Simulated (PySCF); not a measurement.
PySCF input file for diphosphorus (P2), SMILES P#P, CAM-B3LYP/def2-TZVPD. Geometry optimised at B3LYP-D3(BJ)/def2-TZVPD.

```python
import numpy as np
from pyscf import gto, scf, dft, lo
from pyscf.data import radii
from pyscf.prop.polarizability import rks as pol

mol = gto.M(
    atom='''
    P     0.00000000    0.00000000   -0.94422005
    P     0.00000000    0.00000000    0.94422005
    ''',
    basis='def2-TZVPD',
    charge=0,
    spin=0,
    symmetry=True,
    symmetry_subgroup='D2h',
    max_memory=1600,
    verbose=4,
)
mf = dft.RKS(mol, xc='cam-b3lyp').density_fit(auxbasis='def2-universal-jkfit')
mf.grids.level = 3
mf.conv_tol = 1e-10
mf.max_cycle = 100
mf.kernel()
mf.analyze()

# [left out here: the lines that compute and print the populations, bond orders and multipoles]
```

Log of the run:

```
PySCF version 2.14.0

[INPUT] verbose = 4
[INPUT] num. atoms = 2
[INPUT] num. electrons = 30
[INPUT] charge = 0
[INPUT] spin (= nelec alpha-beta = 2S) = 0
[INPUT] symmetry True subgroup D2h
[INPUT] Mole.unit = angstrom
[INPUT] Symbol           X                Y                Z      unit          X                Y                Z       unit  Magmom
[INPUT]  1 P      0.000000000000   0.000000000000  -0.944220050000 AA    0.000000000000   0.000000000000  -1.784317295823 Bohr   0.0
[INPUT]  2 P      0.000000000000   0.000000000000   0.944220050000 AA    0.000000000000   0.000000000000   1.784317295823 Bohr   0.0

nuclear repulsion = 63.049324390538
point group symmetry = Dooh, use subgroup D2h
symmetry origin: [0. 0. 0.]
symmetry axis x: [1. 0. 0.]
symmetry axis y: [0. 1. 0.]
symmetry axis z: [0. 0. 1.]
num. orbitals of irrep Ag = 19
num. orbitals of irrep B1g = 4
num. orbitals of irrep B2g = 10
num. orbitals of irrep B3g = 10
num. orbitals of irrep Au = 4
num. orbitals of irrep B1u = 19
num. orbitals of irrep B2u = 10
num. orbitals of irrep B3u = 10
number of shells = 30
number of NR pGTOs = 138
number of NR cGTOs = 86
basis = def2-TZVPD
ecp = {}


******** <class 'pyscf.df.df_jk.DFSymAdaptedRKS'> ********
method = DFSymAdaptedRKS
initial guess = minao
damping factor = 0
level_shift factor = 0
DIIS = <class 'pyscf.scf.diis.CDIIS'>
diis_start_cycle = 1
diis_space = 8
diis_damp = 0
SCF conv_tol = 1e-10
SCF conv_tol_grad = None
SCF max_cycles = 100
direct_scf = False
XC library pyscf.dft.libxc version 7.1.2
    S. Lehtola, C. Steigemann, M. J. T. Oliveira, and M. A. L. Marques,  SoftwareX 7, 1–5 (2018)
XC functionals = cam-b3lyp
    T. Yanai, D. P. Tew, and N. C. Handy,  Chem. Phys. Lett. 393, 51 (2004)
radial grids:
    Treutler-Ahlrichs [JCP 102, 346 (1995); DOI:10.1063/1.469408] (M4) radial grids

becke partition: Becke, JCP 88, 2547 (1988); DOI:10.1063/1.454033
pruning grids: <function nwchem_prune>
grids dens level: 3
symmetrized grids: True
atomic radii adjust function: <function treutler_atomic_radii_adjust>
small_rho_cutoff = 0
Freeze 0 electrons in irreps []
    30 free electrons in irreps Ag B1g B2g B3g Au B1u B2u B3u
Set gradient conv threshold to 1e-05
Initial guess from minao.
tot grids = 38360
******** <class 'pyscf.df.df.DF'> ********
auxbasis = def2-universal-jkfit
Create RSH-DF object <pyscf.df.df.DF object> for omega=0.33
******** <class 'pyscf.df.df.DF'> ********
auxbasis = auxmol.basis = def2-universal-jkfit
init E= -682.746034357667
HOMO (Ag) = -0.302612341495999  LUMO (B2g) = -0.111923436889251  gap/eV = 5.18891
cycle= 1 E= -682.716087455076  delta_E= 0.0299  |g|= 0.156  |ddm|= 1.29
HOMO (B3u) = -0.333861427939884  LUMO (B2g) = -0.0535363624243734  gap/eV = 7.62803
cycle= 2 E= -682.718672524988  delta_E= -0.00259  |g|= 0.0557  |ddm|= 0.181
HOMO (B2u) = -0.341827391535958  LUMO (B3g) = -0.0559804708702751  gap/eV = 7.77829
cycle= 3 E= -682.719182477095  delta_E= -0.00051  |g|= 0.00912  |ddm|= 0.0314
HOMO (B3u) = -0.339110026295572  LUMO (B3g) = -0.0543133913635359  gap/eV = 7.74971
cycle= 4 E= -682.719207721291  delta_E= -2.52e-05  |g|= 0.00324  |ddm|= 0.0161
HOMO (B3u) = -0.339642562472038  LUMO (B3g) = -0.0546055655387505  gap/eV = 7.75625
cycle= 5 E= -682.719210106844  delta_E= -2.39e-06  |g|= 0.000172  |ddm|= 0.00314
HOMO (B3u) = -0.339678020428721  LUMO (B3g) = -0.0546227737551312  gap/eV = 7.75675
cycle= 6 E= -682.719210131385  delta_E= -2.45e-08  |g|= 1.03e-05  |ddm|= 0.000554
HOMO (B2u) = -0.339675819238696  LUMO (B2g) = -0.0546206174742805  gap/eV = 7.75675
cycle= 7 E= -682.719210131446  delta_E= -6.09e-11  |g|= 1.03e-06  |ddm|= 2.37e-05
HOMO (B2u) = -0.33967592441939  LUMO (B2g) = -0.05462073919389  gap/eV = 7.75675
Extra cycle  E= -682.719210131449  delta_E= -2.73e-12  |g|= 2.79e-07  |ddm|= 2.57e-06
converged SCF energy = -682.719210131449
**** SCF Summaries ****
Total Energy =                        -682.719210131449017
Nuclear Repulsion Energy =              63.049324390537997
One-electron Energy =                -1069.519730774393338
Two-electron Energy =                  323.751196252406316
Two-electron Coulomb Energy =          370.186120850919792
DFT Exchange-Correlation Energy =      -46.434924598513483
HOMO-LUMO gap [eV] =                     7.756746682173672
Wave-function symmetry = Ag
occupancy for each irrep:     Ag  B1g  B2g  B3g   Au  B1u  B2u  B3u
                               5    0    1    1    0    4    2    2
**** MO energy ****
MO #1 (B1u #1), energy= -77.1545249461931 occ= 2
MO #2 (Ag #1), energy= -77.1544950382445 occ= 2
MO #3 (Ag #2), energy= -6.64178731304451 occ= 2
MO #4 (B1u #2), energy= -6.6412869554009 occ= 2
MO #5 (B2u #1), energy= -4.80331559062739 occ= 2
MO #6 (B3u #1), energy= -4.8033155906274 occ= 2
MO #7 (B2g #1), energy= -4.80311909199174 occ= 2
MO #8 (B3g #1), energy= -4.80311909199174 occ= 2
MO #9 (Ag #3), energy= -4.79983742178662 occ= 2
MO #10 (B1u #3), energy= -4.79757538574468 occ= 2
MO #11 (Ag #4), energy= -0.762497283813238 occ= 2
MO #12 (B1u #4), energy= -0.531413512966187 occ= 2
MO #13 (Ag #5), energy= -0.354603947221547 occ= 2
MO #14 (B2u #2), energy= -0.33967592441939 occ= 2
MO #15 (B3u #2), energy= -0.339675924419392 occ= 2
MO #16 (B2g #2), energy= -0.05462073919389 occ= 0
MO #17 (B3g #2), energy= -0.0546207391938882 occ= 0
MO #18 (B1u #5), energy= 0.0543033141748506 occ= 0
MO #19 (Ag #6), energy= 0.0585218879171325 occ= 0
MO #20 (B1g #1), energy= 0.121778006396497 occ= 0
MO #21 (Ag #7), energy= 0.121778022226713 occ= 0
MO #22 (Ag #8), energy= 0.132001047442168 occ= 0
MO #23 (B1u #6), energy= 0.149431392158608 occ= 0
MO #24 (B2u #3), energy= 0.163469903173969 occ= 0
MO #25 (B3u #3), energy= 0.163469903173965 occ= 0
MO #26 (B2g #3), energy= 0.188468701661971 occ= 0
MO #27 (B3g #3), energy= 0.188468701661977 occ= 0
MO #28 (Au #1), energy= 0.218352111061996 occ= 0
MO #29 (B1u #7), energy= 0.218352114902206 occ= 0
MO #30 (B1u #8), energy= 0.252495641775049 occ= 0
MO #31 (B2u #4), energy= 0.276498289581532 occ= 0
MO #32 (B3u #4), energy= 0.276498289581528 occ= 0
MO #33 (Ag #9), energy= 0.363610521826743 occ= 0
MO #34 (B2u #5), energy= 0.41253891094116 occ= 0
MO #35 (B3u #5), energy= 0.412538910941159 occ= 0
MO #36 (B1g #2), energy= 0.424924671030427 occ= 0
MO #37 (Ag #10), energy= 0.424924793068373 occ= 0
MO #38 (B1u #9), energy= 0.426384188220172 occ= 0
MO #39 (B2g #4), energy= 0.494484751384611 occ= 0
MO #40 (B3g #4), energy= 0.49448475138461 occ= 0
MO #41 (Ag #11), energy= 0.520743199847111 occ= 0
MO #42 (Au #2), energy= 0.529997970003564 occ= 0
MO #43 (B1u #10), energy= 0.529998072629866 occ= 0
MO #44 (B2g #5), energy= 0.650670299254118 occ= 0
MO #45 (B3g #5), energy= 0.650670299254122 occ= 0
MO #46 (Ag #12), energy= 0.658714285255698 occ= 0
MO #47 (B1u #11), energy= 0.78853939160291 occ= 0
MO #48 (B1u #12), energy= 0.953720291496568 occ= 0
MO #49 (Ag #13), energy= 1.25173311494163 occ= 0
MO #50 (B1g #3), energy= 1.25821407745208 occ= 0
MO #51 (Ag #14), energy= 1.25821407814804 occ= 0
MO #52 (B2u #6), energy= 1.29819353292527 occ= 0
MO #53 (B3u #6), energy= 1.29819353292527 occ= 0
MO #54 (B2u #7), energy= 1.34108450661192 occ= 0
MO #55 (B3u #7), energy= 1.34108450661192 occ= 0
MO #56 (Ag #15), energy= 1.38941116248153 occ= 0
MO #57 (B1g #4), energy= 1.38941128038769 occ= 0
MO #58 (B2g #6), energy= 1.40444849185341 occ= 0
MO #59 (B3g #6), energy= 1.40444849185342 occ= 0
MO #60 (B1u #13), energy= 1.42906135089413 occ= 0
MO #61 (Au #3), energy= 1.42906142197102 occ= 0
MO #62 (B2g #7), energy= 1.47215307230846 occ= 0
MO #63 (B3g #7), energy= 1.47215307230846 occ= 0
MO #64 (B1u #14), energy= 1.49919636176442 occ= 0
MO #65 (B2u #8), energy= 1.50720699372843 occ= 0
MO #66 (B3u #8), energy= 1.50720699372841 occ= 0
MO #67 (Ag #16), energy= 1.56985585160296 occ= 0
MO #68 (B2u #9), energy= 1.63144957966159 occ= 0
MO #69 (B3u #9), energy= 1.63144957966158 occ= 0
MO #70 (B2g #8), energy= 1.70024640121421 occ= 0
MO #71 (B3g #8), energy= 1.70024640121424 occ= 0
MO #72 (Au #4), energy= 1.74904155995425 occ= 0
MO #73 (B1u #15), energy= 1.74904188322465 occ= 0
MO #74 (B1u #16), energy= 1.82486285554594 occ= 0
MO #75 (B2g #9), energy= 2.25229722677938 occ= 0
MO #76 (B3g #9), energy= 2.2522972267794 occ= 0
MO #77 (B1u #17), energy= 2.30121769360918 occ= 0
MO #78 (Ag #17), energy= 2.46089344637315 occ= 0
MO #79 (B2u #10), energy= 7.23532753784817 occ= 0
MO #80 (B3u #10), energy= 7.23532753784815 occ= 0
MO #81 (B2g #10), energy= 7.42872448828784 occ= 0
MO #82 (B3g #10), energy= 7.42872448828785 occ= 0
MO #83 (Ag #18), energy= 7.49952299597822 occ= 0
MO #84 (B1u #18), energy= 7.73431871826422 occ= 0
MO #85 (Ag #19), energy= 13.2376223852017 occ= 0
MO #86 (B1u #19), energy= 14.6439640125789 occ= 0
 ** Mulliken pop on meta-lowdin orthogonal AOs  **
 ** Mulliken pop  **
pop of  0 P 1s            1.99998
pop of  0 P 2s            1.99822
pop of  0 P 3s            1.76538
pop of  0 P 4s            0.01486
pop of  0 P 5s            0.00031
pop of  0 P 6s            0.00006
pop of  0 P 2px           1.99976
pop of  0 P 2py           1.99976
pop of  0 P 2pz           1.99984
pop of  0 P 3px           0.98553
pop of  0 P 3py           0.98553
pop of  0 P 3pz           1.19598
pop of  0 P 4px           0.00041
pop of  0 P 4py           0.00041
pop of  0 P 4pz           0.00734
pop of  0 P 5px           0.00008
pop of  0 P 5py           0.00008
pop of  0 P 5pz           0.00049
pop of  0 P 6px           0.00000
pop of  0 P 6py           0.00000
pop of  0 P 6pz           0.00009
pop of  0 P 3dxy          0.00000
pop of  0 P 3dyz          0.01317
pop of  0 P 3dz^2         0.01552
pop of  0 P 3dxz          0.01317
pop of  0 P 3dx2-y2       0.00000
pop of  0 P 4dxy          0.00000
pop of  0 P 4dyz          0.00009
pop of  0 P 4dz^2         0.00007
pop of  0 P 4dxz          0.00009
pop of  0 P 4dx2-y2       0.00000
pop of  0 P 5dxy          0.00000
pop of  0 P 5dyz          0.00020
pop of  0 P 5dz^2         0.00008
pop of  0 P 5dxz          0.00020
pop of  0 P 5dx2-y2       0.00000
pop of  0 P 4f-3          0.00000
pop of  0 P 4f-2          0.00000
pop of  0 P 4f-1          0.00076
pop of  0 P 4f+0          0.00178
pop of  0 P 4f+1          0.00076
pop of  0 P 4f+2          0.00000
pop of  0 P 4f+3          0.00000
pop of  1 P 1s            1.99998
pop of  1 P 2s            1.99822
pop of  1 P 3s            1.76538
pop of  1 P 4s            0.01486
pop of  1 P 5s            0.00031
pop of  1 P 6s            0.00006
pop of  1 P 2px           1.99976
pop of  1 P 2py           1.99976
pop of  1 P 2pz           1.99984
pop of  1 P 3px           0.98553
pop of  1 P 3py           0.98553
pop of  1 P 3pz           1.19598
pop of  1 P 4px           0.00041
pop of  1 P 4py           0.00041
pop of  1 P 4pz           0.00734
pop of  1 P 5px           0.00008
pop of  1 P 5py           0.00008
pop of  1 P 5pz           0.00049
pop of  1 P 6px           0.00000
pop of  1 P 6py           0.00000
pop of  1 P 6pz           0.00009
pop of  1 P 3dxy          0.00000
pop of  1 P 3dyz          0.01317
pop of  1 P 3dz^2         0.01552
pop of  1 P 3dxz          0.01317
pop of  1 P 3dx2-y2       0.00000
pop of  1 P 4dxy          0.00000
pop of  1 P 4dyz          0.00009
pop of  1 P 4dz^2         0.00007
pop of  1 P 4dxz          0.00009
pop of  1 P 4dx2-y2       0.00000
pop of  1 P 5dxy          0.00000
pop of  1 P 5dyz          0.00020
pop of  1 P 5dz^2         0.00008
pop of  1 P 5dxz          0.00020
pop of  1 P 5dx2-y2       0.00000
pop of  1 P 4f-3          0.00000
pop of  1 P 4f-2          0.00000
pop of  1 P 4f-1          0.00076
pop of  1 P 4f+0          0.00178
pop of  1 P 4f+1          0.00076
pop of  1 P 4f+2          0.00000
pop of  1 P 4f+3          0.00000
 [note: PySCF takes these on meta-Lowdin orbitals]
 ** Mulliken atomic charges  **
charge of    0P =     -0.00000
charge of    1P =      0.00000
Dipole moment(X, Y, Z, Debye):  0.00000,  0.00000,  0.00000
Mulliken charges [-0. -0.] spin [0. 0.]
lowdin charges [-0.  0.] spin [0. 0.]
meta_lowdin charges [-0.  0.] spin [0. 0.]
IAO charges [ 0. -0.] spin [0. 0.]
bond order P1-P2: Mayer 2.857, Wiberg (Lowdin) 3.892
dipole / D [0. 0. 0.] traceless quadrupole (Buckingham) / D A [[-0.4647  0.      0.    ]
 [ 0.     -0.4647  0.    ]
 [ 0.      0.      0.9294]]
ESP charges [ 0. -0.]
Isotropic polarizability 49.2239629608
Polarizability anisotropy 29.0806019427
```

The run converged.

Cost: about 6 core-seconds (a rough figure).
